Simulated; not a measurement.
# CH₃+ (singlet): correlated methods under varied settings at distance C1–H4 = 0.985 Å

Aim: run CH₃+ (singlet) at one geometry under a spread of methods and options, and see what each costs and gives.

Computed with an electronic-structure code, Gaussian basis. Level: the settings change from run to run.

13 further runs of the same task are left out: 6 that didn't finish, 7 set aside as unsound or not needed.

### Step 1. The geometry

The geometry derives from a PBE0/def2-TZVP stationary point (not a proven minimum). One bond is set to the value named and the two fragments are kept rigid.

4 atoms, charge 1, spin multiplicity 1.

Atoms are counted from 1 here; the program's logs count them from 0.

Bond lengths: C1–H2 1.093 Å, C1–H3 1.093 Å, C1–H4 0.985 Å. Angles: H2–C1–H3 120.0°, H2–C1–H4 120.0°, H3–C1–H4 120.0°.

### Step 2. MRCISD+Q(relaxed)(2,2)/6-31G*

in.yaml

```yaml
crystal:
  periodic: [false, false, false]
  atoms:
    - {symbol: C, position_ang: [-0.003548, -0.006330, 0.000020]}
    - {symbol: H, position_ang: [1.089604, 0.007567, -0.000213]}
    - {symbol: H, position_ang: [-0.562160, 0.933414, -0.002782]}
    - {symbol: H, position_ang: [-0.485164, -0.865553, 0.002755]}
basis:
  gaussian: {orbitals: "6-31G*"}
total_charge: 1
correlation: {method: fic_mrcisd_q_relaxed, electrons: valence, active_space: {window: {electrons: 2, orbitals: 2}}}
```

Command:

```sh
> dft run in.yaml --threads 1 --pin off --events-out ev --progress --plain --max-ram 2393MiB
```

The log of the run:

```text
Functional definition: HF
  name "HF"
  cite "Fock, Z. Phys. 61, 126 (1930) doi:10.1007/BF01340294"
  parent pbe
  exchange = exact_x
  correlation = 0
239 factors; integrals over basis functions are off by at most 7.4e-4 eV
mean field evaluation 1: about -1066.9343 eV, gradient 1.3e1 eV
mean field evaluation 2: about -1066.9336 eV, gradient 1.3e1 eV
mean field evaluation 4: about -1067.3034 eV, gradient 5.5e-1 eV
mean field evaluation 8: about -1067.3043 eV, gradient 1.6e-6 eV
mean field -1067.30425676 eV, -39.2227079911 hartree, gradient 4.8e-6 eV, S^2 0.000000; 0 other end points of the search recorded, 0 dependent functions left out
reference -1067.30425676 eV, -39.2227079911 hartree; 4, 4 occupied and 17, 17 virtual orbitals, 239 factors
state -1067.74637718 eV, -39.2389556168 hartree
contracted CI cycle   1: correlation 0.00000000 eV, 0.0000000000 hartree, residual 1.47e1 eV
contracted CI cycle   2: correlation -2.52848135 eV, -0.0929199757 hartree, residual 2.51e0 eV
contracted CI cycle   3: correlation -2.60480394 eV, -0.0957247793 hartree, residual 6.60e-1 eV
contracted CI cycle   4: correlation -2.61048351 eV, -0.0959334997 hartree, residual 1.99e-1 eV
contracted CI cycle   5: correlation -2.61110829 eV, -0.0959564598 hartree, residual 7.12e-2 eV
contracted CI cycle   6: correlation -2.61122151 eV, -0.0959606206 hartree, residual 3.41e-2 eV
contracted CI cycle   7: correlation -2.61124188 eV, -0.0959613692 hartree, residual 1.40e-2 eV
contracted CI cycle   8: correlation -2.61124518 eV, -0.0959614903 hartree, residual 4.38e-3 eV
contracted CI cycle   9: correlation -2.61124548 eV, -0.0959615014 hartree, residual 1.21e-3 eV
state -1067.74637718 eV, -39.2389556168 hartree; corrected -1070.45409489 eV, -39.3384624074 hartree
Total energy: -1070.45409489 eV, -39.3384624074 hartree
```

Wall time 0.27 s (1 thread of Intel Xeon Platinum 8488C, shared host).

From the report: 4 determinants; active occupations 1.98, 0.02.

### Step 3. BCCD(T) on RHF/def2-SVP

Changes to in.yaml since step 2:

```diff
@@ -8,4 +8,6 @@
 basis:
-  gaussian: {orbitals: "6-31G*"}
+  gaussian: {orbitals: def2-SVP}
 total_charge: 1
-correlation: {method: fic_mrcisd_q_relaxed, electrons: valence, active_space: {window: {electrons: 2, orbitals: 2}}}
+magnetization: {spin_polarized: false}
+correlation: {method: bccd_t, electrons: all}
+scf: {omitted_lower_state_checks: [cluster_reference]}
```

The command is unchanged.

The log of the run (excerpt; [...] marks lines left out):

```text
Functional definition: HF
  name "HF"
  cite "Fock, Z. Phys. 61, 126 (1930) doi:10.1007/BF01340294"
  parent pbe
[...]
303 factors; integrals over basis functions are off by at most 1.3e-3 eV
[...]
mean field -1066.48666023 eV, -39.1926618728 hartree, gradient 4.3e-7 eV, S^2 0.000000; 0 other end points of the search recorded, 0 dependent functions left out
reference -1066.48666023 eV, -39.1926618728 hartree; 4, 4 occupied and 25, 25 virtual orbitals, 303 factors
second order -2.96106257 eV of doubles, -0.00000000 eV of singles
cycle   1  -3.42689805 eV  change   -4.7e-1 eV  update   3.7e-2
[...]
cycle   7  -3.57054033 eV  change   -2.5e-6 eV  update   3.4e-6
perturbative correction -0.05071900 eV, -0.0018638887 hartree
Total energy: -1070.10791956 eV, -39.3257406986 hartree
Checks for a lower state left out: cluster_reference
```

Wall time 0.24 s (1 thread of Intel Xeon Platinum 8488C, shared host).

From the report: correlation -3.6213 eV; largest double amplitude 0.06.

### Step 4. CCSD/def2-TZVP

Changes to in.yaml since step 3:

```diff
@@ -8,6 +8,8 @@
 basis:
-  gaussian: {orbitals: def2-SVP}
+  gaussian: {orbitals: def2-TZVP}
 total_charge: 1
-magnetization: {spin_polarized: false}
-correlation: {method: bccd_t, electrons: all}
+magnetization: {spin_polarized: true, initial_magnetization: 0}
+hamiltonian: {xc: {name: PBE}}
+correlation: {method: ccsd, electrons: outside_noble_gas}
 scf: {omitted_lower_state_checks: [cluster_reference]}
+output: {forces: true}
```

Same command.

The log of the run (excerpt; [...] marks lines left out):

```text
Functional definition: PBE
  name "PBE"
  cite "Perdew, Burke & Ernzerhof, Phys. Rev. Lett. 77, 3865 (1996) doi:10.1103/PhysRevLett.77.3865"
  parent pbe
[...]
346 factors; integrals over basis functions are off by at most 1.4e-3 eV
[...]
mean field -1072.42046204 eV, -39.4107250674 hartree, gradient 1.4e-6 eV, S^2 0.000000; 0 other end points of the search recorded, 0 dependent functions left out
1 core orbitals not correlated: weight in the atoms' cores, before any rotation towards them, 1.000 or more for the frozen orbitals, at most 0.000 for the correlated occupied ones
reference -1067.59117759 eV, -39.2332521372 hartree; 3, 3 occupied and 45, 45 virtual orbitals, 346 factors
second order -3.44622660 eV of doubles, -0.12819967 eV of singles
cycle   1  -3.98625096 eV  change   -4.1e-1 eV  update   3.6e-2
[...]
cycle   9  -4.12375167 eV  change    1.9e-7 eV  update   3.8e-7
[...]
Total energy: -1071.71492926 eV, -39.3847972159 hartree
Atom 0 at    -0.003548    -0.006330     0.000020 Å, force     2.464287     4.396390    -0.013993 eV/Å
Atom 1 at     1.089604     0.007567    -0.000213 Å, force    -0.075989     0.044261    -0.000123 eV/Å
Atom 2 at    -0.562160     0.933414    -0.002782 Å, force     0.077412    -0.041723     0.000115 eV/Å
Atom 3 at    -0.485164    -0.865553     0.002755 Å, force    -2.465710    -4.398928     0.014001 eV/Å
Dipole moment:     0.007264     0.012959    -0.000041 e Å
Checks for a lower state left out: cluster_reference
```

It took 2 s on 1 thread of Intel Xeon Platinum 8488C, shared host.

From the report: ⟨S²⟩ of the determinant 0.000 (pure singlet: 0.00); correlation -4.1238 eV; T1 0.011; largest double amplitude 0.05. The orbitals are Kohn-Sham ones, so correlation energy and T1 don't compare with those on Hartree-Fock orbitals.

### Step 5. CCSD(T) on UHF/def2-SVP

in.yaml

```yaml
crystal:
  periodic: [false, false, false]
  atoms:
    - {symbol: C, position_ang: [-0.003548, -0.006330, 0.000020]}
    - {symbol: H, position_ang: [1.089604, 0.007567, -0.000213]}
    - {symbol: H, position_ang: [-0.562160, 0.933414, -0.002782]}
    - {symbol: H, position_ang: [-0.485164, -0.865553, 0.002755]}
basis:
  gaussian: {orbitals: def2-SVP}
total_charge: 1
magnetization: {spin_polarized: true, initial_magnetization: 0}
correlation: {method: ccsd_t, electrons: outside_noble_gas}
```

The command is unchanged.

The log of the run (excerpt; [...] marks lines left out):

```text
Functional definition: HF
  name "HF"
  cite "Fock, Z. Phys. 61, 126 (1930) doi:10.1007/BF01340294"
  parent pbe
[...]
303 factors; integrals over basis functions are off by at most 1.3e-3 eV
[...]
mean field -1066.48666023 eV, -39.1926618728 hartree, gradient 2.2e-6 eV, S^2 0.000000; 1 other end points of the search recorded, 0 dependent functions left out
1 core orbitals not correlated: weight in the atoms' cores, before any rotation towards them, 1.000 or more for the frozen orbitals, at most 0.000 for the correlated occupied ones
reference -1066.48666023 eV, -39.1926618728 hartree; 3, 3 occupied and 25, 25 virtual orbitals, 303 factors
second order -2.88091334 eV of doubles, -0.00000000 eV of singles
cycle   1  -3.34785501 eV  change   -4.7e-1 eV  update   3.7e-2
[...]
cycle   7  -3.49544212 eV  change   -2.9e-6 eV  update   4.1e-6
perturbative correction -0.04850034 eV, -0.0017823546 hartree
Total energy: -1070.03060269 eV, -39.3228993561 hartree
```

Run time: 0.33 s. Hardware: 1 thread of Intel Xeon Platinum 8488C, shared host.

From the report: ⟨S²⟩ of the determinant 0.000 (pure singlet: 0.00); correlation -3.5439 eV; T1 0.004; largest double amplitude 0.06.

### Step 6. FCI/STO-3G

Changes to in.yaml since step 5:

```diff
@@ -8,5 +8,5 @@
 basis:
-  gaussian: {orbitals: def2-SVP}
+  gaussian: {orbitals: STO-3G}
 total_charge: 1
-magnetization: {spin_polarized: true, initial_magnetization: 0}
-correlation: {method: ccsd_t, electrons: outside_noble_gas}
+hamiltonian: {pseudopotentials: {relativity: scalar}}
+correlation: {method: fci, electrons: outside_noble_gas}
```

Launched as before.

The log of the run:

```text
Functional definition: HF
  name "HF"
  cite "Fock, Z. Phys. 61, 126 (1930) doi:10.1007/BF01340294"
  parent pbe
  exchange = exact_x
  correlation = 0
108 factors; integrals over basis functions are off by at most 2.3e-8 eV
mean field evaluation 1: about -1054.8241 eV, gradient 6.9e0 eV
mean field evaluation 2: about -1054.8255 eV, gradient 6.9e0 eV
mean field evaluation 4: about -1055.0147 eV, gradient 2.3e-1 eV
mean field evaluation 8: about -1055.0148 eV, gradient 5.4e-6 eV
mean field -1055.01478377 eV, -38.7710781890 hartree, gradient 5.4e-6 eV, S^2 0.000000; 0 other end points of the search recorded, 0 dependent functions left out
1 core orbitals not correlated: weight in the atoms' cores, before any rotation towards them, 1.000 or more for the frozen orbitals, at most 0.000 for the correlated occupied ones
reference -1055.01478377 eV, -38.7710781890 hartree; 3, 3 occupied and 4, 4 virtual orbitals, 108 factors
state -1056.50827920 eV, -38.8259631337 hartree
Total energy: -1056.50827920 eV, -38.8259631337 hartree
Relativity: scalar
```

It took 0.06 s on 1 thread of Intel Xeon Platinum 8488C, shared host.

From the report: 321 determinants, symmetry A1.

### Step 7. FCI/STO-3G

Changes to in.yaml since step 6:

```diff
@@ -10,3 +10,4 @@
 total_charge: 1
-hamiltonian: {pseudopotentials: {relativity: scalar}}
-correlation: {method: fci, electrons: outside_noble_gas}
+correlation: {method: fci, electrons: valence}
+accuracy: high
+scf: {lower_state_search: off}
```

Same command.

The log of the run (excerpt; [...] marks lines left out):

```text
Functional definition: HF
  name "HF"
  cite "Fock, Z. Phys. 61, 126 (1930) doi:10.1007/BF01340294"
  parent pbe
[...]
108 factors; integrals over basis functions are off by at most 4.2e-9 eV
[...]
mean field -1054.71818434 eV, -38.7601783609 hartree, gradient 6.7e-9 eV, S^2 0.000000; 0 other end points of the search recorded, 0 dependent functions left out
1 core orbitals not correlated: weight in the atoms' cores, before any rotation towards them, 1.000 or more for the frozen orbitals, at most 0.000 for the correlated occupied ones
reference -1054.71818434 eV, -38.7601783609 hartree; 3, 3 occupied and 4, 4 virtual orbitals, 108 factors
state -1056.21153591 eV, -38.8150580189 hartree
Total energy: -1056.21153591 eV, -38.8150580189 hartree
Checks for a lower state left out: stability, starts, cluster_reference, orbital_swaps, neighbouring_geometries, increment
```

Wall time 0.06 s (1 thread of Intel Xeon Platinum 8488C, shared host).

From the report: 321 determinants, symmetry A1.

### Step 8. BCCD(T) on UHF/cc-pVDZ

Changes to in.yaml since step 7:

```diff
@@ -8,6 +8,5 @@
 basis:
-  gaussian: {orbitals: STO-3G}
+  gaussian: {orbitals: cc-pVDZ}
 total_charge: 1
-correlation: {method: fci, electrons: valence}
-accuracy: high
-scf: {lower_state_search: off}
+magnetization: {spin_polarized: true, initial_magnetization: 0}
+correlation: {method: bccd_t, electrons: valence}
```

Same command.

The log of the run (excerpt; [...] marks lines left out):

```text
Functional definition: HF
  name "HF"
  cite "Fock, Z. Phys. 61, 126 (1930) doi:10.1007/BF01340294"
  parent pbe
[...]
259 factors; integrals over basis functions are off by at most 1.1e-3 eV
[...]
mean field -1067.40335254 eV, -39.2263496938 hartree, gradient 7.9e-7 eV, S^2 0.000000; 1 other end points of the search recorded, 0 dependent functions left out
1 core orbitals not correlated: weight in the atoms' cores, before any rotation towards them, 1.000 or more for the frozen orbitals, at most 0.000 for the correlated occupied ones
reference -1067.40335254 eV, -39.2263496938 hartree; 3, 3 occupied and 25, 25 virtual orbitals, 259 factors
second order -2.83732483 eV of doubles, -0.00000000 eV of singles
cycle   1  -3.31734629 eV  change   -4.8e-1 eV  update   3.9e-2
[...]
cycle   7  -3.46866408 eV  change   -3.0e-6 eV  update   3.2e-6
perturbative correction -0.04788296 eV, -0.0017596662 hartree
Total energy: -1070.91989958 eV, -39.3555804139 hartree
```

It took 0.39 s on 1 thread of Intel Xeon Platinum 8488C, shared host.

From the report: ⟨S²⟩ of the determinant 0.000 (pure singlet: 0.00); correlation -3.5165 eV; largest double amplitude 0.06.

### Step 9. CCSDT(Q)/B on UHF/STO-3G

Changes to in.yaml since step 8:

```diff
@@ -8,5 +8,6 @@
 basis:
-  gaussian: {orbitals: cc-pVDZ}
+  gaussian: {orbitals: STO-3G}
 total_charge: 1
 magnetization: {spin_polarized: true, initial_magnetization: 0}
-correlation: {method: bccd_t, electrons: valence}
+correlation: {method: ccsdt_q_b, electrons: all}
+output: {forces: true}
```

The command is unchanged.

The log of the run (excerpt; [...] marks lines left out):

```text
Functional definition: HF
  name "HF"
  cite "Fock, Z. Phys. 61, 126 (1930) doi:10.1007/BF01340294"
  parent pbe
[...]
108 factors; integrals over basis functions are off by at most 1.9e-8 eV
[...]
mean field -1054.71818434 eV, -38.7601783609 hartree, gradient 3.8e-6 eV, S^2 0.000000; 1 other end points of the search recorded, 0 dependent functions left out
reference -1054.71818434 eV, -38.7601783609 hartree; 4, 4 occupied and 4, 4 virtual orbitals, 108 factors
second order -1.06204076 eV of doubles, -0.00000000 eV of singles
cycle   1  -1.35624094 eV  change   -2.9e-1 eV  update   3.7e-2
[...]
cycle  10  -1.50158763 eV  change    9.3e-7 eV  update   1.1e-7
perturbative correction -0.00045593 eV, -0.0000167552 hartree
[...]
Total energy: -1056.22022790 eV, -38.8153774437 hartree
Atom 0 at    -0.003548    -0.006330     0.000020 Å, force     3.310592     5.906233    -0.018799 eV/Å
Atom 1 at     1.089604     0.007567    -0.000213 Å, force     2.088130     0.063611    -0.000560 eV/Å
Atom 2 at    -0.562160     0.933414    -0.002782 Å, force    -1.035439     1.814434    -0.005418 eV/Å
Atom 3 at    -0.485164    -0.865553     0.002755 Å, force    -4.363283    -7.784277     0.024777 eV/Å
Dipole moment:     0.011676     0.020831    -0.000066 e Å
```

Wall time 3.7 s (1 thread of Intel Xeon Platinum 8488C, shared host).

From the report: ⟨S²⟩ of the determinant 0.000 (pure singlet: 0.00); correlation -1.5020 eV; T1 0.002; largest double amplitude 0.07.

### Step 10. BCCD on UHF/aug-cc-pVDZ

Changes to in.yaml since step 9:

```diff
@@ -8,6 +8,5 @@
 basis:
-  gaussian: {orbitals: STO-3G}
+  gaussian: {orbitals: aug-cc-pVDZ}
 total_charge: 1
 magnetization: {spin_polarized: true, initial_magnetization: 0}
-correlation: {method: ccsdt_q_b, electrons: all}
-output: {forces: true}
+correlation: {method: bccd, electrons: outside_noble_gas}
```

Launched as before.

The log of the run (excerpt; [...] marks lines left out):

```text
Functional definition: HF
  name "HF"
  cite "Fock, Z. Phys. 61, 126 (1930) doi:10.1007/BF01340294"
  parent pbe
[...]
489 factors; integrals over basis functions are off by at most 8.6e-4 eV
[...]
mean field -1067.43207631 eV, -39.2274052729 hartree, gradient 1.8e-6 eV, S^2 0.000000; 1 other end points of the search recorded, 0 dependent functions left out
1 core orbitals not correlated: weight in the atoms' cores, before any rotation towards them, 1.000 or more for the frozen orbitals, at most 0.000 for the correlated occupied ones
reference -1067.43207631 eV, -39.2274052729 hartree; 3, 3 occupied and 46, 46 virtual orbitals, 489 factors
second order -2.91508146 eV of doubles, -0.00000000 eV of singles
cycle   1  -3.39376322 eV  change   -4.8e-1 eV  update   3.9e-2
[...]
cycle   7  -3.54446193 eV  change   -3.8e-6 eV  update   4.2e-6
Total energy: -1070.97653824 eV, -39.3576618462 hartree
```

It took 0.9 s on 1 thread of Intel Xeon Platinum 8488C, shared host.

From the report: ⟨S²⟩ of the determinant 0.000 (pure singlet: 0.00); correlation -3.5445 eV; largest double amplitude 0.05.

### Step 11. All runs side by side

Where basis and cores are those of an earlier FCI/cc-pVDZ run (-1070.9304 eV), and the state is the same kind, the miss against it is given.

```csv
level,correlated,functions,energy (eV),from FCI (meV),time
"MRCISD+Q(relaxed)(2,2)/6-31G*",valence,21,-1070.4541,,0.27 s
BCCD(T) on RHF/def2-SVP,all,29,-1070.1079,,0.24 s
CCSD/def2-TZVP (on PBE orbitals),outside noble gas,49,-1071.7149,,2 s
CCSD(T) on UHF/def2-SVP,outside noble gas,29,-1070.0306,,0.33 s
FCI/STO-3G (relativity set),outside noble gas,8,-1056.5083,,0.06 s
FCI/STO-3G,valence,8,-1056.2115,,0.06 s
BCCD(T) on UHF/cc-pVDZ,valence,29,-1070.9199,10.5,0.39 s
CCSDT(Q)/B on UHF/STO-3G,all,8,-1056.2202,,3.7 s
BCCD on UHF/aug-cc-pVDZ,outside noble gas,50,-1070.9765,,0.9 s
```

### Step 12. Summary of results

| quantity | value |
| --- | --- |
| runs | 9 |
| quickest | FCI/STO-3G (relativity set), 0.06 s |
| slowest | CCSDT(Q)/B on UHF/STO-3G, 3.7 s |

In words: Total energies in different bases, with other cores or another treatment of relativity can't be set against each other. CCSDT(Q)/B on UHF/STO-3G took 61 times as long as FCI/STO-3G (relativity set); the jobs differ in more than the method.
